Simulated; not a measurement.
# AlSiH (triplet): correlated methods under varied settings at angle Si1–Al2–H3 = 180.0°

Aim: run AlSiH (triplet) at one geometry under a spread of methods and options, and see what each costs and gives.

Program: an electronic-structure code, Gaussian basis. Level of theory: the settings change from run to run. These are calculated values, not measurements.

14 further runs of the same task are left out: 1 for a mislabelled method, 11 that didn't finish, 2 set aside as unsound or not needed.

## (1) The system

The geometry derives from a PBE0/def2-TZVP stationary point (not a proven minimum). One angle is set to the value named; bond lengths are kept.

3 atoms, charge 0, spin multiplicity 3.

Atoms are counted from 1 here; the program's logs count them from 0.

Bond lengths: Si1–Al2 2.333 Å, Al2–H3 1.599 Å. Angles: Si1–Al2–H3 180.0°.

Coordinates:

```
Si    0.0000    0.0000    2.0886
Al    0.0000    0.0000   -0.2449
H     0.0000    0.0000   -1.8437
```

## (2) CASSCF(2,8)/def2-SVP

in.yaml

```yaml
crystal:
  periodic: [false, false, false]
  atoms:
    - {symbol: Si, position_ang: [0.000000, 0.000000, 2.088600]}
    - {symbol: Al, position_ang: [0.000000, 0.000000, -0.244867]}
    - {symbol: H, position_ang: [0.000000, 0.000000, -1.843733]}
basis:
  gaussian: {orbitals: def2-SVP, point_charges: [{charge: -0.50, position_ang: [3.711, 0.454, -0.278]}]}
magnetization: {spin_polarized: false, initial_magnetization: 2}
correlation: {active_space: {window: {electrons: 2, orbitals: 8}, states: [{multiplicity: 3, weights: [1, 1, 1, 1]}]}}
scf: {lower_state_search: full}
output: {forces: true}
```

Command:

```console
dft run in.yaml --threads 1 --pin off --events-out ev --progress --plain --max-ram 2393MiB
```

Log:

```text
Functional definition: HF
  name "HF"
  cite "Fock, Z. Phys. 61, 126 (1930) doi:10.1007/BF01340294"
  parent pbe
  exchange = exact_x
  correlation = 0
599 factors; integrals over basis functions are off by at most 1.9e-7 eV
mean field evaluation 1: about -14453.6344 eV, gradient 7.6e0 eV
mean field evaluation 2: about -14453.6362 eV, gradient 7.6e0 eV
mean field evaluation 4: about -14454.0744 eV, gradient 9.7e-1 eV
mean field evaluation 8: about -14454.0827 eV, gradient 3.5e-3 eV
mean field evaluation 16: about -14429.3648 eV, gradient 7.6e1 eV
mean field evaluation 32: about -14454.0827 eV, gradient 1.2e-2 eV
mean field evaluation 64: about -14454.0827 eV, gradient 4.0e-6 eV
mean field evaluation 96: about -14454.0822 eV, gradient 1.5e-1 eV
mean field -14454.08272595 eV, -531.1777428495 hartree, gradient 9.4e-6 eV, S^2 2.000000; 6 other end points of the search recorded, 0 dependent functions left out
reference -14454.08272595 eV, -531.1777428495 hartree; 15, 13 occupied and 26, 28 virtual orbitals, 599 factors
state -14454.13734197 eV, -531.1797499513 hartree
state -14451.63704110 eV, -531.0878655890 hartree
state -14451.58829343 eV, -531.0860741453 hartree
state -14451.42044235 eV, -531.0799057317 hartree
the calculation of the forces begins
Total energy: -14452.19577971 eV, -531.1083988543 hartree
Atom 0 at     0.000000     0.000000     2.088600 Å, force     0.266510     0.032605     2.070832 eV/Å
Atom 1 at     0.000000     0.000000    -0.244867 Å, force    -0.425194    -0.052018    -2.433533 eV/Å
Atom 2 at     0.000000     0.000000    -1.843733 Å, force     0.316716     0.038747     0.330165 eV/Å
Dipole moment:     0.304834     0.037293    -0.088457 e Å
```

Run time: 4.3 s. Hardware: 1 thread of Arm Neoverse V1, shared host.

From the report: 64 determinants; active occupations (of the averaged states) 0.63, 0.61, 0.39, 0.37, 0.00, 0.00, 0.00, 0.00.

## (3) CASCI(6,4)/cc-pVDZ

in.yaml

```yaml
crystal:
  periodic: [false, false, false]
  atoms:
    - {symbol: Si, position_ang: [0.000000, 0.000000, 2.088600]}
    - {symbol: Al, position_ang: [0.000000, 0.000000, -0.244867]}
    - {symbol: H, position_ang: [0.000000, 0.000000, -1.843733]}
basis:
  gaussian: {orbitals: cc-pVDZ}
magnetization: {spin_polarized: false, initial_magnetization: 2}
correlation: {active_space: {window: {electrons: 6, orbitals: 4}, fixed_orbitals: true, states: [{multiplicity: 3, weights: [1, 1]}], root: 0}}
accuracy: high
```

The command is unchanged.

Log:

```text
Functional definition: HF
  name "HF"
  cite "Fock, Z. Phys. 61, 126 (1930) doi:10.1007/BF01340294"
  parent pbe
  exchange = exact_x
  correlation = 0
795 factors; integrals over basis functions are off by at most 3.5e-9 eV
mean field evaluation 1: about -14458.2616 eV, gradient 7.0e0 eV
mean field evaluation 2: about -14458.2651 eV, gradient 7.0e0 eV
mean field evaluation 4: about -14458.7093 eV, gradient 6.0e-1 eV
mean field evaluation 8: about -14458.7147 eV, gradient 1.6e-3 eV
mean field -14458.71469049 eV, -531.3479644066 hartree, gradient 6.9e-8 eV, S^2 2.000000; 0 other end points of the search recorded, 0 dependent functions left out
reference -14458.71469049 eV, -531.3479644066 hartree; 15, 13 occupied and 26, 28 virtual orbitals, 795 factors
state -14458.71469049 eV, -531.3479644066 hartree
state -14456.65732406 eV, -531.2723575848 hartree
Total energy: -14458.71469049 eV, -531.3479644066 hartree
```

It took 0.63 s on 1 thread of Arm Neoverse V1, shared host.

From the report: 2 determinants; active occupations (of the averaged states) 2.00, 1.50, 1.50, 1.00. With so small a space the active step adds no correlation: the energy is the mean field's.

## (4) CISD/def2-SVPD

in.yaml

```yaml
crystal:
  periodic: [false, false, false]
  atoms:
    - {symbol: Si, position_ang: [0.000000, 0.000000, 2.088600]}
    - {symbol: Al, position_ang: [0.000000, 0.000000, -0.244867]}
    - {symbol: H, position_ang: [0.000000, 0.000000, -1.843733]}
basis:
  gaussian: {orbitals: def2-SVPD, point_charges: [{charge: 1.00, position_ang: [2.933, -0.149, 0.946]}]}
magnetization: {spin_polarized: false, initial_magnetization: 2}
correlation: {active_space: {ras: {orbitals: [3, 2, 41], electrons: 8, max_holes: 2, max_particles: 2}, fixed_orbitals: true}}
accuracy: high
output: {forces: true}
```

The command is unchanged.

Log, cut to the lines that bear on the results:

```text
Functional definition: HF
  name "HF"
  cite "Fock, Z. Phys. 61, 126 (1930) doi:10.1007/BF01340294"
  parent pbe
[...]
907 factors; integrals over basis functions are off by at most 3.9e-9 eV
[...]
mean field -14455.14165945 eV, -531.2166579378 hartree, gradient 2.7e-8 eV, S^2 2.000000; 4 other end points of the search recorded, 0 dependent functions left out
reference -14455.14165945 eV, -531.2166579378 hartree; 15, 13 occupied and 41, 43 virtual orbitals, 907 factors
state -14459.04707747 eV, -531.3601794029 hartree
[...]
Total energy: -14459.04707747 eV, -531.3601794029 hartree
Atom 0 at     0.000000     0.000000     2.088600 Å, force     0.535762    -0.027217     0.587188 eV/Å
Atom 1 at     0.000000     0.000000    -0.244867 Å, force     0.921620    -0.046819    -0.985052 eV/Å
Atom 2 at     0.000000     0.000000    -1.843733 Å, force    -0.229821     0.011675     0.344753 eV/Å
Dipole moment:    -1.081106     0.054922    -0.316550 e Å
```

Run time: 6 s. Hardware: 1 thread of Arm Neoverse V1, shared host; peak memory 0.27 GiB.

From the report: 140,122 determinants.

## (5) CCSDTQ/STO-3G

in.yaml

```yaml
crystal:
  periodic: [false, false, false]
  atoms:
    - {symbol: Si, position_ang: [0.000000, 0.000000, 2.088600]}
    - {symbol: Al, position_ang: [0.000000, 0.000000, -0.244867]}
    - {symbol: H, position_ang: [0.000000, 0.000000, -1.843733]}
basis:
  gaussian: {orbitals: STO-3G}
magnetization: {spin_polarized: true, initial_magnetization: 2}
hamiltonian: {xc: {name: PBE0}}
correlation: {method: ccsdtq, electrons: outside_noble_gas}
accuracy: high
scf: {lower_state_search: full}
```

Same command.

Log, cut to the lines that bear on the results:

```text
Functional definition: PBE0
  name "PBE0"
  cite "Adamo & Barone, J. Chem. Phys. 110, 6158 (1999) doi:10.1063/1.478522"
  cite "Perdew, Burke & Ernzerhof, Phys. Rev. Lett. 77, 3865 (1996) doi:10.1103/PhysRevLett.77.3865"
  parent pbe
[...]
315 factors; integrals over basis functions are off by at most 9.3e-9 eV
[...]
mean field -14307.99480211 eV, -525.8091106702 hartree, gradient 4.0e-9 eV, S^2 2.002069; 5 other end points of the search recorded, 0 dependent functions left out
10 core orbitals not correlated: weight in the atoms' cores, before any rotation towards them, 0.999 or more for the frozen orbitals, at most 0.000 for the correlated occupied ones
reference -14286.00607281 eV, -525.0010397731 hartree; 5, 3 occupied and 4, 6 virtual orbitals, 315 factors
second order -1.65749564 eV of doubles, -0.19219631 eV of singles
cycle   1  -2.00057300 eV  change   -1.6e-1 eV  update   8.9e-2
[...]
cycle  29  -2.33125151 eV  change  -4.6e-10 eV  update  4.5e-10
Total energy: -14288.33732432 eV, -525.0867116858 hartree
```

Wall time 21 s (1 thread of Arm Neoverse V1, shared host); peak memory 0.25 GiB.

From the report: ⟨S²⟩ of the determinant 2.002 (pure triplet: 2.00); correlation -2.3313 eV; T1 0.013; largest double amplitude 0.10. The orbitals are Kohn-Sham ones, so correlation energy and T1 don't compare with those on Hartree-Fock orbitals.

## (6) All runs side by side

```tsv
level	correlated	functions	energy (eV)	time
CASSCF(2,8)/def2-SVP (mean of several states, beside a point charge)		41	-14452.1958	4.3 s
CASCI(6,4)/cc-pVDZ (lowest root of an average)		41	-14458.7147	0.63 s
CISD/def2-SVPD (beside a point charge)	outside noble gas	56	-14459.0471	6 s
CCSDTQ/STO-3G (on PBE0 orbitals)	outside noble gas	19	-14288.3373	21 s
```

## (7) What came out

```
quantity                                                   value
    runs                                                       4
quickest  CASCI(6,4)/cc-pVDZ (lowest root of an average), 0.63 s
 slowest                  CCSDTQ/STO-3G (on PBE0 orbitals), 21 s
```

Total energies in different bases, with other cores or another treatment of relativity can't be set against each other. CCSDTQ/STO-3G (on PBE0 orbitals) took 33 times as long as CASCI(6,4)/cc-pVDZ (lowest root of an average); the jobs differ in more than the method.
